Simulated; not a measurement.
**SiC (singlet): correlated methods under varied settings at distance Si1–C2 = 2.245 Å**

What do other methods and options give for SiC (singlet) at this geometry, and how long do they take?

Program: an electronic-structure code, Gaussian basis. Level of theory: the settings change from run to run. These are calculated values, not measurements.

30 further runs of the same task are left out: 3 for a known fault of the program, 21 that didn't finish, 6 set aside as unsound or not needed.

### 1 The geometry

The geometry derives from a PBE0/def2-TZVP stationary point (not a proven minimum). One bond is set to the value named and the two fragments are kept rigid.

2 atoms, charge 0, spin multiplicity 1.

Atoms are counted from 1 here; the program's logs count them from 0.

No contacts short enough for the rule that draws bonds.

Coordinates:

```mol
CSi
  3D, bonds by distance, orders not assigned

  2  0  0  0  0  0  0  0  0  0999 V2000
    0.0000    0.0000    0.0000 Si  0  0
    0.0000    0.0000    2.2450 C   0  0
M  END
```

### 2 CISD/6-31++G**

in.yaml reads:

```yaml
crystal:
  periodic: [false, false, false]
  atoms:
    - {symbol: Si, position_ang: [0.000000, 0.000000, 0.000000]}
    - {symbol: C, position_ang: [0.000000, 0.000000, 2.245000]}
basis:
  gaussian: {orbitals: "6-31++G**"}
correlation: {active_space: {ras: {orbitals: [4, 0, 32], electrons: 8, max_holes: 2, max_particles: 2}, fixed_orbitals: true}}
```

Run with:

```console
dft run in.yaml --threads 1 --pin off --events-out ev --progress --plain --max-ram 2393MiB
```

Log:

```text
Functional definition: HF
  name "HF"
  cite "Fock, Z. Phys. 61, 126 (1930) doi:10.1007/BF01340294"
  parent pbe
  exchange = exact_x
  correlation = 0
356 factors; integrals over basis functions are off by at most 6.0e-4 eV
mean field evaluation 1: about -8882.9441 eV, gradient 1.4e1 eV
mean field evaluation 2: about -8882.9470 eV, gradient 1.4e1 eV
mean field evaluation 4: about -8883.8156 eV, gradient 1.8e0 eV
mean field evaluation 8: about -8883.8589 eV, gradient 3.1e-1 eV
mean field evaluation 16: about -8878.0408 eV, gradient 1.1e1 eV
mean field evaluation 32: about -8883.8684 eV, gradient 2.3e-1 eV
mean field evaluation 64: about -8883.2761 eV, gradient 1.0e1 eV
mean field evaluation 96: about -8883.8588 eV, gradient 3.1e-1 eV
mean field -8883.86339447 eV, -326.4759580478 hartree, gradient 4.0e-6 eV, S^2 0.000000; 6 other end points of the search recorded, 0 dependent functions left out
reference -8883.86339447 eV, -326.4759580478 hartree; 10, 10 occupied and 32, 32 virtual orbitals, 356 factors
state -8889.38606697 eV, -326.6789125190 hartree
Total energy: -8889.38606697 eV, -326.6789125190 hartree
```

Run time: 0.9 s. Hardware: 1 thread of Arm Neoverse V2, shared host.

From the report: 6,633 determinants.

### 3 HF/6-31G

in.yaml reads:

```yaml
crystal:
  periodic: [false, false, false]
  atoms:
    - {symbol: Si, position_ang: [0.000000, 0.000000, 0.000000]}
    - {symbol: C, position_ang: [0.000000, 0.000000, 2.245000]}
basis:
  gaussian: {orbitals: 6-31G}
magnetization: {spin_polarized: true, initial_magnetization: 0}
hamiltonian: {xc: hf}
output: {forces: true, orbitals: {seedname: orbitals}}
```

Launched as before.

Log, cut to the lines that bear on the results:

```text
Functional definition: HF
  name "HF"
  cite "Fock, Z. Phys. 61, 126 (1930) doi:10.1007/BF01340294"
  parent pbe
[...]
267 factors; integrals over basis functions are off by at most 1.3e-4 eV
[...]
mean field -8885.12391558 eV, -326.5222813441 hartree, gradient 5.1e-6 eV, S^2 1.864964; 9 other end points of the search recorded, 0 dependent functions left out
[...]
reference -8885.12391558 eV, -326.5222813441 hartree; 10, 10 occupied and 12, 12 virtual orbitals, 267 factors
Total energy: -8885.12391558 eV, -326.5222813441 hartree
Atom 0 at     0.000000     0.000000     0.000000 Å, force    -0.000002     0.000000     1.884421 eV/Å
Atom 1 at     0.000000     0.000000     2.245000 Å, force     0.000002    -0.000000    -1.884421 eV/Å
Dipole moment:    -0.014377     0.000000    -0.275991 e Å
```

Run time: 0.57 s. Hardware: 1 thread of Arm Neoverse V2, shared host.

From the report: ⟨S²⟩ of the determinant 1.865 (pure singlet: 0.00). The determinant is far from a pure spin state, so its energy mixes those of several spin states (harmless only where they are near-degenerate, as at dissociation).

### 4 CASSCF(6,5)/6-31G*

in.yaml reads:

```yaml
crystal:
  periodic: [false, false, false]
  atoms:
    - {symbol: Si, position_ang: [0.000000, 0.000000, 0.000000]}
    - {symbol: C, position_ang: [0.000000, 0.000000, 2.245000]}
basis:
  gaussian: {orbitals: "6-31G*", point_charges: [{charge: -1.00, position_ang: [3.024, -0.622, -0.410]}]}
correlation: {active_space: {window: {electrons: 6, orbitals: 5}}}
output: {forces: true}
```

The command is unchanged.

Log, cut to the lines that bear on the results:

```text
Functional definition: HF
  name "HF"
  cite "Fock, Z. Phys. 61, 126 (1930) doi:10.1007/BF01340294"
  parent pbe
[...]
309 factors; integrals over basis functions are off by at most 6.5e-4 eV
[...]
mean field -8884.64610089 eV, -326.5047219784 hartree, gradient 3.0e-6 eV, S^2 0.000000; 9 other end points of the search recorded, 0 dependent functions left out
reference -8884.64610089 eV, -326.5047219784 hartree; 10, 10 occupied and 24, 24 virtual orbitals, 309 factors
state -8887.24929399 eV, -326.6003875601 hartree
[...]
Total energy: -8887.24929399 eV, -326.6003875601 hartree
Atom 0 at     0.000000     0.000000     0.000000 Å, force     0.758090    -0.155930     2.615287 eV/Å
Atom 1 at     0.000000     0.000000     2.245000 Å, force     0.069598    -0.014315    -2.779176 eV/Å
Dipole moment:     0.341524    -0.070247    -0.445242 e Å
```

Run time: 0.69 s. Hardware: 1 thread of Arm Neoverse V2, shared host.

From the report: 100 determinants; active occupations 1.99, 1.93, 1.76, 0.24, 0.08.

### 5 BCCD(T) on RHF/6-31G*

in.yaml reads:

```yaml
crystal:
  periodic: [false, false, false]
  atoms:
    - {symbol: Si, position_ang: [0.000000, 0.000000, 0.000000]}
    - {symbol: C, position_ang: [0.000000, 0.000000, 2.245000]}
basis:
  gaussian: {orbitals: "6-31G*", point_charges: [{charge: -1.00, position_ang: [3.632, -0.676, -0.890]}]}
magnetization: {spin_polarized: false}
correlation: {method: bccd_t, electrons: outside_noble_gas}
```

Same command.

Log, cut to the lines that bear on the results:

```text
Functional definition: HF
  name "HF"
  cite "Fock, Z. Phys. 61, 126 (1930) doi:10.1007/BF01340294"
  parent pbe
[...]
309 factors; integrals over basis functions are off by at most 6.5e-4 eV
[...]
mean field -8884.21221024 eV, -326.4887767910 hartree, gradient 2.2e-6 eV, S^2 0.000000; 12 other end points of the search recorded, 0 dependent functions left out; unrestricted orbitals would lower it
[...]
determinant -8884.21221024 eV, -326.4887767910 hartree, with singles and doubles -8890.27597658 eV, -326.7116160940 hartree
determinant -8883.81646299 eV, -326.4742333478 hartree, with singles and doubles -8889.90113165 eV, -326.6978407966 hartree
determinant -8881.97946505 eV, -326.4067249187 hartree, with singles and doubles -8888.91436499 eV, -326.6615777907 hartree
determinant -8881.53039118 eV, -326.3902217583 hartree, with singles and doubles -8888.91204082 eV, -326.6614923793 hartree
determinant -8884.21221024 eV, -326.4887767910 hartree, with singles and doubles -8890.27736890 eV, -326.7116672608 hartree
determinant -8883.81646299 eV, -326.4742333478 hartree, with singles and doubles -8889.90032081 eV, -326.6978109988 hartree
[...]
unrestricted determinant -8886.08646608 eV, -326.5576544227 hartree, S^2 1.8022
6 core orbitals not correlated: weight in the atoms' cores, before any rotation towards them, 1.000 or more for the frozen orbitals, at most 0.000 for the correlated occupied ones
reference -8884.21221024 eV, -326.4887767910 hartree; 4, 4 occupied and 24, 24 virtual orbitals, 309 factors
second order -5.18169434 eV of doubles, -0.00000000 eV of singles
cycle   1  -6.01238010 eV  change    5.3e-2 eV  update   1.1e-2
[...]
cycle  14  -6.02048510 eV  change   -6.5e-6 eV  update   7.4e-6
perturbative correction -0.43023736 eV, -0.0158109313 hartree
WARN: these amplitudes may be one of several solutions (largest doubles amplitude 0.29, level shift 0.93 eV)
Total energy: -8890.66293270 eV, -326.7258364688 hartree
```

Run time: 1.6 s. Hardware: 1 thread of Arm Neoverse V2, shared host.

From the report: correlation -6.4507 eV; largest double amplitude 0.29. The report flags that the cluster equations may have other roots.

### 6 NEVPT4(SD)(8,6)/6-31G

in.yaml reads:

```yaml
crystal:
  periodic: [false, false, false]
  atoms:
    - {symbol: Si, position_ang: [0.000000, 0.000000, 0.000000]}
    - {symbol: C, position_ang: [0.000000, 0.000000, 2.245000]}
basis:
  gaussian: {orbitals: 6-31G}
correlation: {method: fic_nevpt4_sd, electrons: outside_noble_gas, active_space: {window: {electrons: 8, orbitals: 6}}}
```

Launched as before.

Log:

```text
Functional definition: HF
  name "HF"
  cite "Fock, Z. Phys. 61, 126 (1930) doi:10.1007/BF01340294"
  parent pbe
  exchange = exact_x
  correlation = 0
267 factors; integrals over basis functions are off by at most 1.3e-4 eV
mean field evaluation 1: about -8882.9385 eV, gradient 6.3e0 eV
mean field evaluation 2: about -8882.9393 eV, gradient 6.3e0 eV
mean field evaluation 4: about -8883.1679 eV, gradient 1.3e0 eV
mean field evaluation 8: about -8883.2055 eV, gradient 2.4e-1 eV
mean field evaluation 16: about -8880.7879 eV, gradient 8.6e0 eV
mean field evaluation 32: about -8881.4008 eV, gradient 8.7e-3 eV
mean field evaluation 64: about -8883.2077 eV, gradient 1.7e-1 eV
mean field -8883.20798279 eV, -326.4518721129 hartree, gradient 3.1e-6 eV, S^2 0.000000; 7 other end points of the search recorded, 0 dependent functions left out; unrestricted orbitals would lower it
reference -8883.20798279 eV, -326.4518721129 hartree; 10, 10 occupied and 12, 12 virtual orbitals, 267 factors
state -8886.05482327 eV, -326.5564915709 hartree
state -8886.05482327 eV, -326.5564915709 hartree; corrected -8887.72338966 eV, -326.6178102548 hartree
Total energy: -8887.72338966 eV, -326.6178102548 hartree
```

It took 0.72 s on 1 thread of Arm Neoverse V2, shared host.

From the report: 113 determinants; active occupations 2.00, 1.99, 1.91, 1.76, 0.25, 0.09.

(Continued in part 2 of 2.)
